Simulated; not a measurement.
# CHBN (doublet): PBE, BLYP, r2SCAN, B97M-V, PBE0, B3LYP, wB97M-V, B2PLYP over vertical spin and charge gaps, def2-QZVPP, part 2 of 3

Gaussian basis; def2-QZVPP, all electrons in the functionals, frozen cores in the correlation of double hybrids and RPA. Earlier steps stand in the parts before.

**14. B97M-V, charge 0, doublet**

in.yaml

```yaml
crystal:
  periodic: [false, false, false]
  atoms:
    - {symbol: B, position_ang: [0.000000, 0.000000, 0.718600]}
    - {symbol: C, position_ang: [0.000000, 0.000000, -0.717200]}
    - {symbol: N, position_ang: [0.000000, 0.000000, -1.888600]}
    - {symbol: H, position_ang: [0.000000, 0.000000, 1.887200]}
basis:
  gaussian: {orbitals: "def2-QZVPP.json"}
magnetization: {spin_polarized: true, initial_magnetization: 1}
hamiltonian: {xc: {name: B97M-V}}
```

Started as:

```console
$ dft run in.yaml --threads 1 --pin off --events-out ev --progress --plain --max-ram 2393MiB
```

The program printed, cut to the lines that bear on the results:

```text
Functional definition: B97M-V
  name "B97M-V"
  cite "Mardirossian & Head-Gordon, J. Chem. Phys. 142, 074111 (2015) doi:10.1063/1.4907719"
  cite "Becke, J. Chem. Phys. 107, 8554 (1997) doi:10.1063/1.475007"
  cite "Vydrov & Van Voorhis, J. Chem. Phys. 133, 244103 (2010) doi:10.1063/1.3521275"
  # Of w^i u^j: cxij and so on, Table III.
[...]
  gx(w, u) = cx00 + cx01*u + cx02*u^2 + (cx10 + cx11*u)*w
[...]
  gos(w, u) = cos00 + cos01*u + cos03*u^3 + cos10*w + cos32*w^3*u^2
[...]
      + integral(e_c_pw_mod_opposite_spin*gos(b97_w_opposite, b97_u_opposite)) + vv10(b, c)
597 factors; their error is unknown
[...]
mean field -3217.75468650 eV, -118.2503036563 hartree, gradient 8.4e-5 eV, S^2 0.761029; 1 other end points of the search recorded, 0 dependent functions left out
reference -3217.75474969 eV, -118.2503059786 hartree; 10, 9 occupied and 191, 192 virtual orbitals, 597 factors
Total energy: -3217.75474969 eV, -118.2503059786 hartree
```

Run time: 16 s. Hardware: 1 thread of Arm Neoverse V2, shared host; peak memory 0.36 GiB.

From the report: ⟨S²⟩ of the determinant 0.761 (pure doublet: 0.75).

**15. B97M-V, charge 0, quartet**

in.yaml: that of step 14 with these lines changed.

```diff
@@ -9,3 +9,3 @@
   gaussian: {orbitals: "def2-QZVPP.json"}
-magnetization: {spin_polarized: true, initial_magnetization: 1}
+magnetization: {spin_polarized: true, initial_magnetization: 3}
 hamiltonian: {xc: {name: B97M-V}}
```

Same command.

The program printed, cut to the lines that bear on the results:

```text
Functional definition: B97M-V
  name "B97M-V"
  cite "Mardirossian & Head-Gordon, J. Chem. Phys. 142, 074111 (2015) doi:10.1063/1.4907719"
  cite "Becke, J. Chem. Phys. 107, 8554 (1997) doi:10.1063/1.475007"
  cite "Vydrov & Van Voorhis, J. Chem. Phys. 133, 244103 (2010) doi:10.1063/1.3521275"
  # Of w^i u^j: cxij and so on, Table III.
[...]
  gx(w, u) = cx00 + cx01*u + cx02*u^2 + (cx10 + cx11*u)*w
[...]
  gos(w, u) = cos00 + cos01*u + cos03*u^3 + cos10*w + cos32*w^3*u^2
[...]
      + integral(e_c_pw_mod_opposite_spin*gos(b97_w_opposite, b97_u_opposite)) + vv10(b, c)
597 factors; their error is unknown
[...]
mean field -3213.75027859 eV, -118.1031443800 hartree, gradient 1.3e-5 eV, S^2 3.767313; 6 other end points of the search recorded, 0 dependent functions left out
reference -3213.75034455 eV, -118.1031468040 hartree; 11, 8 occupied and 190, 193 virtual orbitals, 597 factors
Total energy: -3213.75034455 eV, -118.1031468040 hartree
```

Run time: 32 s. Hardware: 1 thread of Arm Neoverse V2, shared host; peak memory 0.4 GiB.

From the report: ⟨S²⟩ of the determinant 3.767 (pure quartet: 3.75).

From charge 0, doublet: +4.004 eV.

**16. B97M-V, charge 1, singlet**

in.yaml: that of step 15 with these lines changed.

```diff
@@ -9,3 +9,4 @@
   gaussian: {orbitals: "def2-QZVPP.json"}
-magnetization: {spin_polarized: true, initial_magnetization: 3}
+total_charge: 1
+magnetization: {spin_polarized: true, initial_magnetization: 0}
 hamiltonian: {xc: {name: B97M-V}}
```

Launched as before.

The program printed, cut to the lines that bear on the results:

```text
Functional definition: B97M-V
  name "B97M-V"
  cite "Mardirossian & Head-Gordon, J. Chem. Phys. 142, 074111 (2015) doi:10.1063/1.4907719"
  cite "Becke, J. Chem. Phys. 107, 8554 (1997) doi:10.1063/1.475007"
  cite "Vydrov & Van Voorhis, J. Chem. Phys. 133, 244103 (2010) doi:10.1063/1.3521275"
  # Of w^i u^j: cxij and so on, Table III.
[...]
  gx(w, u) = cx00 + cx01*u + cx02*u^2 + (cx10 + cx11*u)*w
[...]
  gos(w, u) = cos00 + cos01*u + cos03*u^3 + cos10*w + cos32*w^3*u^2
[...]
      + integral(e_c_pw_mod_opposite_spin*gos(b97_w_opposite, b97_u_opposite)) + vv10(b, c)
597 factors; their error is unknown
[...]
mean field -3209.03317203 eV, -117.9297939115 hartree, gradient 6.2e-5 eV, S^2 0.000000; 0 other end points of the search recorded, 0 dependent functions left out
reference -3209.03322038 eV, -117.9297956882 hartree; 9, 9 occupied and 192, 192 virtual orbitals, 597 factors
Total energy: -3209.03322038 eV, -117.9297956882 hartree
```

Wall time 11 s (1 thread of Arm Neoverse V2, shared host); peak memory 0.36 GiB.

From the report: ⟨S²⟩ of the determinant 0.000 (pure singlet: 0.00).

From charge 0, doublet: +8.722 eV.

**17. B97M-V, charge 1, triplet**

in.yaml: that of step 16 with these lines changed.

```diff
@@ -10,3 +10,3 @@
 total_charge: 1
-magnetization: {spin_polarized: true, initial_magnetization: 0}
+magnetization: {spin_polarized: true, initial_magnetization: 2}
 hamiltonian: {xc: {name: B97M-V}}
```

The command is unchanged.

The program printed, cut to the lines that bear on the results:

```text
Functional definition: B97M-V
  name "B97M-V"
  cite "Mardirossian & Head-Gordon, J. Chem. Phys. 142, 074111 (2015) doi:10.1063/1.4907719"
  cite "Becke, J. Chem. Phys. 107, 8554 (1997) doi:10.1063/1.475007"
  cite "Vydrov & Van Voorhis, J. Chem. Phys. 133, 244103 (2010) doi:10.1063/1.3521275"
  # Of w^i u^j: cxij and so on, Table III.
[...]
  gx(w, u) = cx00 + cx01*u + cx02*u^2 + (cx10 + cx11*u)*w
[...]
  gos(w, u) = cos00 + cos01*u + cos03*u^3 + cos10*w + cos32*w^3*u^2
[...]
      + integral(e_c_pw_mod_opposite_spin*gos(b97_w_opposite, b97_u_opposite)) + vv10(b, c)
597 factors; their error is unknown
[...]
mean field -3205.10801941 eV, -117.7855472130 hartree, gradient 1.8e-5 eV, S^2 2.008078; 10 other end points of the search recorded, 0 dependent functions left out
reference -3205.10807441 eV, -117.7855492344 hartree; 10, 8 occupied and 191, 193 virtual orbitals, 597 factors
Total energy: -3205.10807441 eV, -117.7855492344 hartree
```

It took 86 s on 1 thread of Arm Neoverse V2, shared host; peak memory 0.53 GiB.

From the report: ⟨S²⟩ of the determinant 2.008 (pure triplet: 2.00).

From charge 0, doublet: +12.647 eV.

**18. PBE0, charge 0, doublet**

in.yaml: that of step 17 with these lines changed.

```diff
@@ -9,4 +9,4 @@
   gaussian: {orbitals: "def2-QZVPP.json"}
-total_charge: 1
-magnetization: {spin_polarized: true, initial_magnetization: 2}
-hamiltonian: {xc: {name: B97M-V}}
+magnetization: {spin_polarized: true, initial_magnetization: 1}
+hamiltonian: {xc: {name: PBE0}}
+output: {orbitals: {seedname: orbitals}}
```

The command is unchanged.

The program printed, cut to the lines that bear on the results:

```text
Functional definition: PBE0
  name "PBE0"
  cite "Adamo & Barone, J. Chem. Phys. 110, 6158 (1999) doi:10.1063/1.478522"
  cite "Perdew, Burke & Ernzerhof, Phys. Rev. Lett. 77, 3865 (1996) doi:10.1103/PhysRevLett.77.3865"
  parent pbe
[...]
597 factors; their error is unknown
[...]
mean field -3213.47908182 eV, -118.0931780824 hartree, gradient 7.0e-5 eV, S^2 0.764708; 0 other end points of the search recorded, 0 dependent functions left out
reference -3213.47911564 eV, -118.0931793255 hartree; 10, 9 occupied and 191, 192 virtual orbitals, 597 factors
Total energy: -3213.47911564 eV, -118.0931793255 hartree
```

It took 4.4 s on 1 thread of Arm Neoverse V2, shared host; peak memory 0.3 GiB.

From the report: ⟨S²⟩ of the determinant 0.765 (pure doublet: 0.75).

**19. PBE0, charge 0, quartet**

in.yaml: that of step 18 with these lines changed.

```diff
@@ -9,3 +9,3 @@
   gaussian: {orbitals: "def2-QZVPP.json"}
-magnetization: {spin_polarized: true, initial_magnetization: 1}
+magnetization: {spin_polarized: true, initial_magnetization: 3}
 hamiltonian: {xc: {name: PBE0}}
```

Launched as before.

The program printed, cut to the lines that bear on the results:

```text
Functional definition: PBE0
  name "PBE0"
  cite "Adamo & Barone, J. Chem. Phys. 110, 6158 (1999) doi:10.1063/1.478522"
  cite "Perdew, Burke & Ernzerhof, Phys. Rev. Lett. 77, 3865 (1996) doi:10.1103/PhysRevLett.77.3865"
  parent pbe
[...]
597 factors; their error is unknown
[...]
mean field -3209.51077093 eV, -117.9473453471 hartree, gradient 1.3e-5 eV, S^2 3.767453; 1 other end points of the search recorded, 0 dependent functions left out
reference -3209.51080621 eV, -117.9473466436 hartree; 11, 8 occupied and 190, 193 virtual orbitals, 597 factors
Total energy: -3209.51080621 eV, -117.9473466436 hartree
```

Run time: 9 s. Hardware: 1 thread of Arm Neoverse V2, shared host; peak memory 0.41 GiB.

From the report: ⟨S²⟩ of the determinant 3.767 (pure quartet: 3.75).

From charge 0, doublet: +3.968 eV.

**20. PBE0, charge 1, singlet**

in.yaml: that of step 19 with these lines changed.

```diff
@@ -9,3 +9,4 @@
   gaussian: {orbitals: "def2-QZVPP.json"}
-magnetization: {spin_polarized: true, initial_magnetization: 3}
+total_charge: 1
+magnetization: {spin_polarized: true, initial_magnetization: 0}
 hamiltonian: {xc: {name: PBE0}}
```

Same command.

The program printed, cut to the lines that bear on the results:

```text
Functional definition: PBE0
  name "PBE0"
  cite "Adamo & Barone, J. Chem. Phys. 110, 6158 (1999) doi:10.1063/1.478522"
  cite "Perdew, Burke & Ernzerhof, Phys. Rev. Lett. 77, 3865 (1996) doi:10.1103/PhysRevLett.77.3865"
  parent pbe
[...]
597 factors; their error is unknown
[...]
mean field -3204.63113242 eV, -117.7680219394 hartree, gradient 1.3e-5 eV, S^2 0.000000; 0 other end points of the search recorded, 0 dependent functions left out
reference -3204.63115685 eV, -117.7680228371 hartree; 9, 9 occupied and 192, 192 virtual orbitals, 597 factors
Total energy: -3204.63115685 eV, -117.7680228371 hartree
```

Wall time 3.8 s (1 thread of Arm Neoverse V2, shared host); peak memory 0.3 GiB.

From the report: ⟨S²⟩ of the determinant 0.000 (pure singlet: 0.00).

From charge 0, doublet: +8.848 eV.

**21. PBE0, charge 1, triplet**

in.yaml: that of step 20 with these lines changed.

```diff
@@ -10,3 +10,3 @@
 total_charge: 1
-magnetization: {spin_polarized: true, initial_magnetization: 0}
+magnetization: {spin_polarized: true, initial_magnetization: 2}
 hamiltonian: {xc: {name: PBE0}}
```

Launched as before.

The program printed, cut to the lines that bear on the results:

```text
Functional definition: PBE0
  name "PBE0"
  cite "Adamo & Barone, J. Chem. Phys. 110, 6158 (1999) doi:10.1063/1.478522"
  cite "Perdew, Burke & Ernzerhof, Phys. Rev. Lett. 77, 3865 (1996) doi:10.1103/PhysRevLett.77.3865"
  parent pbe
[...]
597 factors; their error is unknown
[...]
mean field -3200.80625491 eV, -117.6274602837 hartree, gradient 5.2e-6 eV, S^2 2.006584; 4 other end points of the search recorded, 0 dependent functions left out
reference -3200.80628377 eV, -117.6274613442 hartree; 10, 8 occupied and 191, 193 virtual orbitals, 597 factors
Total energy: -3200.80628377 eV, -117.6274613442 hartree
```

Run time: 16 s. Hardware: 1 thread of Arm Neoverse V2, shared host; peak memory 0.42 GiB.

From the report: ⟨S²⟩ of the determinant 2.007 (pure triplet: 2.00).

From charge 0, doublet: +12.673 eV.

**22. B3LYP, charge 0, doublet**

in.yaml: that of step 21 with these lines changed.

```diff
@@ -9,5 +9,3 @@
   gaussian: {orbitals: "def2-QZVPP.json"}
-total_charge: 1
-magnetization: {spin_polarized: true, initial_magnetization: 2}
-hamiltonian: {xc: {name: PBE0}}
-output: {orbitals: {seedname: orbitals}}
+magnetization: {spin_polarized: true, initial_magnetization: 1}
+hamiltonian: {xc: {name: B3LYP}}
```

The command is unchanged.

The program printed, cut to the lines that bear on the results:

```text
Functional definition: B3LYP
  name "B3LYP"
  cite "Stephens, Devlin, Chabalowski & Frisch, J. Phys. Chem. 98, 11623 (1994) doi:10.1021/j100096a001"
  cite "Becke, Phys. Rev. A 38, 3098 (1988) doi:10.1103/PhysRevA.38.3098"
  cite "Lee, Yang & Parr, Phys. Rev. B 37, 785 (1988) doi:10.1103/PhysRevB.37.785"
  cite "Vosko, Wilk & Nusair, Can. J. Phys. 58, 1200 (1980) doi:10.1139/p80-159"
[...]
597 factors; their error is unknown
[...]
mean field -3217.84859901 eV, -118.2537548775 hartree, gradient 1.7e-5 eV, S^2 0.761218; 0 other end points of the search recorded, 0 dependent functions left out
reference -3217.84882792 eV, -118.2537632898 hartree; 10, 9 occupied and 191, 192 virtual orbitals, 597 factors
Total energy: -3217.84882792 eV, -118.2537632898 hartree
```

It took 4.7 s on 1 thread of Arm Neoverse V2, shared host; peak memory 0.3 GiB.

From the report: ⟨S²⟩ of the determinant 0.761 (pure doublet: 0.75).

**23. B3LYP, charge 0, quartet**

in.yaml: that of step 22 with these lines changed.

```diff
@@ -9,3 +9,3 @@
   gaussian: {orbitals: "def2-QZVPP.json"}
-magnetization: {spin_polarized: true, initial_magnetization: 1}
+magnetization: {spin_polarized: true, initial_magnetization: 3}
 hamiltonian: {xc: {name: B3LYP}}
```

Launched as before.

The program printed, cut to the lines that bear on the results:

```text
Functional definition: B3LYP
  name "B3LYP"
  cite "Stephens, Devlin, Chabalowski & Frisch, J. Phys. Chem. 98, 11623 (1994) doi:10.1021/j100096a001"
  cite "Becke, Phys. Rev. A 38, 3098 (1988) doi:10.1103/PhysRevA.38.3098"
  cite "Lee, Yang & Parr, Phys. Rev. B 37, 785 (1988) doi:10.1103/PhysRevB.37.785"
  cite "Vosko, Wilk & Nusair, Can. J. Phys. 58, 1200 (1980) doi:10.1139/p80-159"
[...]
597 factors; their error is unknown
[...]
mean field -3213.69650869 eV, -118.1011683727 hartree, gradient 1.9e-5 eV, S^2 3.762921; 1 other end points of the search recorded, 0 dependent functions left out
reference -3213.69673923 eV, -118.1011768446 hartree; 11, 8 occupied and 190, 193 virtual orbitals, 597 factors
Total energy: -3213.69673923 eV, -118.1011768446 hartree
```

Run time: 9.5 s. Hardware: 1 thread of Arm Neoverse V2, shared host; peak memory 0.41 GiB.

From the report: ⟨S²⟩ of the determinant 3.763 (pure quartet: 3.75).

From charge 0, doublet: +4.152 eV.

**24. B3LYP, charge 1, singlet**

in.yaml: that of step 23 with these lines changed.

```diff
@@ -9,3 +9,4 @@
   gaussian: {orbitals: "def2-QZVPP.json"}
-magnetization: {spin_polarized: true, initial_magnetization: 3}
+total_charge: 1
+magnetization: {spin_polarized: true, initial_magnetization: 0}
 hamiltonian: {xc: {name: B3LYP}}
```

The command is unchanged.

The program printed, cut to the lines that bear on the results:

```text
Functional definition: B3LYP
  name "B3LYP"
  cite "Stephens, Devlin, Chabalowski & Frisch, J. Phys. Chem. 98, 11623 (1994) doi:10.1021/j100096a001"
  cite "Becke, Phys. Rev. A 38, 3098 (1988) doi:10.1103/PhysRevA.38.3098"
  cite "Lee, Yang & Parr, Phys. Rev. B 37, 785 (1988) doi:10.1103/PhysRevB.37.785"
  cite "Vosko, Wilk & Nusair, Can. J. Phys. 58, 1200 (1980) doi:10.1139/p80-159"
[...]
597 factors; their error is unknown
[...]
mean field -3209.03847343 eV, -117.9299887342 hartree, gradient 3.9e-5 eV, S^2 0.000000; 0 other end points of the search recorded, 0 dependent functions left out
reference -3209.03866729 eV, -117.9299958583 hartree; 9, 9 occupied and 192, 192 virtual orbitals, 597 factors
Total energy: -3209.03866729 eV, -117.9299958583 hartree
```

Run time: 4.5 s. Hardware: 1 thread of Arm Neoverse V2, shared host; peak memory 0.3 GiB.

From the report: ⟨S²⟩ of the determinant 0.000 (pure singlet: 0.00).

From charge 0, doublet: +8.810 eV.

[end of part 2 of 3]
